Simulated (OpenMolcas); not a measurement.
# C3H2O (2-cyclopropen-1-one) at CCSD(T)/ANO-RCC-VDZP (DKH2)

Aim: the energy change on altering one bond length of C3H2O (2-cyclopropen-1-one) at CCSD(T)/ANO-RCC-VDZP (DKH2), from 2 runs. 

The calculation is run with OpenMolcas 26.06.

2 further runs of the same task are left out: 2 that didn't finish.

**What is known from experiment.**

Millimetre and submillimetre rotational spectroscopy of the gas gives, for the main isotopolog in its ground vibrational state, A₀ = 32040.6859 ± 0.0005 MHz and B₀ = 7825.00076 ± 0.00005 MHz [1]. These constants, like those below, refer to Watson's S reduction, and the uncertainties are one standard deviation [1].

Millimetre spectra of samples with natural isotopic composition give B₀ = 7816.5529 ± 0.0002 MHz with ¹³C at the carbonyl carbon, 7709.4761 ± 0.0001 MHz with ¹³C at one of the CH carbons, and 7344.8771 ± 0.0003 MHz with ¹⁸O [1]. For deuterium-enriched samples, A₀, B₀ and C₀ are 28049.092 ± 0.003, 7510.3156 ± 0.0001 and 5916.1823 ± 0.0001 MHz for the singly deuterated species, and 24535.524 ± 0.001, 7254.9417 ± 0.0001 and 5591.7853 ± 0.0001 MHz for the doubly deuterated one [1].

All these constants are averaged over zero-point vibration. For the main isotopolog, the equilibrium geometry given below implies static A and B values roughly half a per cent above the measured ones, a shift that far exceeds the experimental uncertainties.

A structure fit to the rotational constants of six isotopologs, with vibrational corrections calculated by all-electron MP2, gives semi-empirical equilibrium bond lengths of 120.05 ± 0.12 pm for C=O, 142.87 ± 0.10 pm for C–C, 134.468 ± 0.004 pm for C=C and 107.85 ± 0.02 pm for C–H [1]. The ring angle at the carbonyl carbon is 56.14 ± 0.04°, and the angle between the C–C and C–H bonds at a CH carbon is 153.73 ± 0.03° [1].

This geometry can be compared directly with an optimised structure, but it is not purely experimental, and the standard deviations of the fit may not cover errors in the calculated corrections. The C=O and C–C lengths are the least certain of the four, probably because the carbonyl carbon lies near the centre of mass: ¹³C substitution there lowers B₀ by only 8.448 MHz.

The dipole moment, quoted from earlier work, is 4.39 D and lies along the a axis, which coincides with the CO bond [1].

Sources

[1] "Rotational spectroscopy of isotopic cyclopropenone, $c$-H$_2$C$_3$O, and determination of its equilibrium structure" (2021, arXiv:2102.03570)

The runs below aren't set against these values.

**1. The structure to begin with**

The species is C3H2O (6 atoms), meant as a singlet with charge 0. As SMILES, `O=c1cc1`. Geometry: relaxed at PBE0-D4/def2-TZVP.

Bond lengths: O1–C2 1.196 Å, C2–C3 1.424 Å, C2–C4 1.424 Å, C3–C4 1.339 Å, C3–H5 1.083 Å, C4–H6 1.083 Å. Angles: O1–C2–C3 152.0°, O1–C2–C4 152.0°, C3–C2–C4 56.1°, C2–C3–C4 62.0°, C2–C4–C3 62.0°, C2–C3–H5 154.0°, C4–C3–H5 144.1°, C2–C4–H6 154.0°, C3–C4–H6 144.1°.

**2. The energy at CCSD(T)/ANO-RCC-VDZP (DKH2)**

job.input reads:

```
* C3H2O CCSD(T)

&GATEWAY
  Coord
  6
  angstrom
  O       -0.019410      -1.860760       0.851810
  C       -0.008060      -0.772930       0.353820
  C        0.589100       0.229390      -0.462270
  C       -0.581400       0.509900       0.123850
  H        1.361720       0.623210      -1.110520
  H       -1.341940       1.271190       0.243330
  Basis
  ANO-RCC-VDZP
  Group
  NoSym

&SEWARD

&SCF
  PrOrbitals
  0

&RASSCF
  FileOrb
  $Project.ScfOrb
  Spin
  1
  Nactel
  0 0 0
  Inactive
  14
  Ras2
  0
  OutOrbitals
  Canonical
  OrbListing
  Nothing

&MOTRA
  JobIph
  Frozen
  4

&CCSDT
  CCT
  Triples
  2
  Iterations
  50
  Extrapolation
  5 4
```

Command:

```
export MOLCAS_MEM=1860
pymolcas job.input > job.log
```

Standard output:

```text
--- Start Module: gateway ---
[...]
--- Stop Module: gateway /rc=_RC_ALL_IS_WELL_ ---
[...]
      Basis functions           66
[...]
       Convergence after  12 Iterations
[...]
::    Total SCF energy                               -189.6981022751
[...]
      Total spin, S                                     0.0000000000
[...]
      Number of active orbitals                  0
[...]
      Spin quantum number                      0.0
[...]
      Active orbitals                            0
[...]
      Number of CSFs                             1
[...]
      Number of root(s) required                 1
[...]
      Convergence after  4 iterations
[...]
      Natural orbitals and occupation numbers for root  1
      ************************************************************************************************************************
      *                                                    Final results                                                     *
      ************************************************************************************************************************
[...]
::    RASSCF root number  1 Total energy:   -189.69810228
[...]
      Total electronic charge=   28.000000
      Total            charge=   -0.000000
[...]
      Dipole Moment (debye):
      Origin of the operator (angstrom)=   -0.0055   -0.5232    0.2395
                   X=  4.7777E-02               Y=  4.5773E+00               Z= -2.0954E+00           Total=  5.0344E+00
      Quadrupole Moment (debye*angstrom):
[...]
--- Start Module: motra ---
[...]
      *** WARNING: Default frozen orbitals is overwritten by user input.
      *** Default values:   4
[...]
--- Stop Module: motra /rc=_RC_ALL_IS_WELL_ ---
--- Start Module: ccsdt ---
[...]
      Convergence after                    15  Iterations
      Total energy (diff) :    -190.27879288      -0.00000005
[...]
 METHOD                       : CCSD+T(CCSD)+<T3(1)WT1> = CCSD(T)
[...]
       CCSD     =      -190.2787928797137
[...]
--- Stop Module: ccsdt /rc=_RC_ALL_IS_WELL_ ---
[...]
```

It took 20 s on 1 thread of Arm Neoverse V2, shared host; peak memory 0.42 GiB.

**3. The distorted shape at the same level**

job.input reads:

```
&gateway
 coord
 6
 angstrom
 O       -0.095491      -1.784604       0.863762
 C       -0.084141      -0.696774       0.365772
 C        0.513019       0.305546      -0.450318
 C       -0.657481       0.586056       0.135802
 H        1.285639       0.699366      -1.098568
 H       -1.341940       1.271190       0.243330
 basis=ANO-RCC-VDZP
 group=NoSym

&seward

&scf
 prorbitals=0

&rasscf
 fileorb=$Project.ScfOrb
 spin=1
 nactel=0 0 0
 inactive=14
 ras2=0
 outorbitals=Canonical
 orblisting=Nothing

&motra
 jobiph
 frozen=4

&ccsdt
 cct
 triples=2
 iterations=50
 extrapolation=5 4
```

Command:

```
export MOLCAS_MEM=1860
pymolcas job.input > job.log
```

Standard output:

```text
--- Start Module: gateway ---
[...]
--- Stop Module: gateway /rc=_RC_ALL_IS_WELL_ ---
[...]
      Basis functions           66
[...]
       Convergence after  12 Iterations
[...]
::    Total SCF energy                               -189.6901465686
[...]
      Total spin, S                                     0.0000000000
[...]
      Number of active orbitals                  0
[...]
      Spin quantum number                      0.0
[...]
      Active orbitals                            0
[...]
      Number of CSFs                             1
[...]
      Number of root(s) required                 1
[...]
      Convergence after  4 iterations
[...]
      Natural orbitals and occupation numbers for root  1
      ************************************************************************************************************************
      *                                                    Final results                                                     *
      ************************************************************************************************************************
[...]
::    RASSCF root number  1 Total energy:   -189.69014657
[...]
      Total electronic charge=   28.000000
      Total            charge=   -0.000000
[...]
      Dipole Moment (debye):
      Origin of the operator (angstrom)=   -0.0801   -0.4484    0.2512
                   X=  6.2781E-02               Y=  4.5585E+00               Z= -2.0960E+00           Total=  5.0177E+00
      Quadrupole Moment (debye*angstrom):
[...]
--- Start Module: motra ---
[...]
      *** WARNING: Default frozen orbitals is overwritten by user input.
      *** Default values:   4
[...]
--- Stop Module: motra /rc=_RC_ALL_IS_WELL_ ---
--- Start Module: ccsdt ---
[...]
      Convergence after                    14  Iterations
      Total energy (diff) :    -190.26913171      -0.00000007
[...]
 METHOD                       : CCSD+T(CCSD)+<T3(1)WT1> = CCSD(T)
[...]
       CCSD     =      -190.2691317069265
[...]
--- Stop Module: ccsdt /rc=_RC_ALL_IS_WELL_ ---
[...]
```

It took 19 s on 1 thread of Arm Neoverse V2, shared host; peak memory 0.42 GiB.

**4. What came out**

Level: CCSD(T)/ANO-RCC-VDZP (DKH2), 4 core orbitals frozen.

| quantity | value |
| --- | --- |
| first shape: total energy | -190.30419 Eh |
| first shape: dipole moment (mean-field density) | 5.03 D |
| first shape: HOMO energy (Hartree–Fock orbitals) | -10.71 eV |
| first shape: LUMO energy (Hartree–Fock orbitals) | 2.15 eV |
| first shape: HOMO–LUMO gap (Hartree–Fock orbitals) | 12.85 eV |
| first shape: correlation energy (4 core orbitals frozen) | -606.1 mEh |
| first shape: (T) correction | -25.40 mEh |
| distorted shape: total energy | -190.29421 Eh |
| distorted shape: dipole moment (mean-field density) | 5.02 D |
| distorted shape: HOMO energy (Hartree–Fock orbitals) | -10.73 eV |
| distorted shape: LUMO energy (Hartree–Fock orbitals) | 2.08 eV |
| distorted shape: HOMO–LUMO gap (Hartree–Fock orbitals) | 12.81 eV |
| distorted shape: correlation energy (4 core orbitals frozen) | -604.1 mEh |
| distorted shape: (T) correction | -25.08 mEh |
| energy change with the C4–H6 bond shortened from 1.083 to 0.974 Å | 0.272 eV |

**Reading.** With the C4–H6 bond shortened from 1.083 to 0.974 Å the energy rises by 0.27 eV (6.3 kcal/mol). The first shape isn't relaxed at this level, so the change isn't measured from a minimum. The triples (first shape) make up 4.2 % of the correlation energy. The triples (distorted shape) make up 4.2 % of the correlation energy.
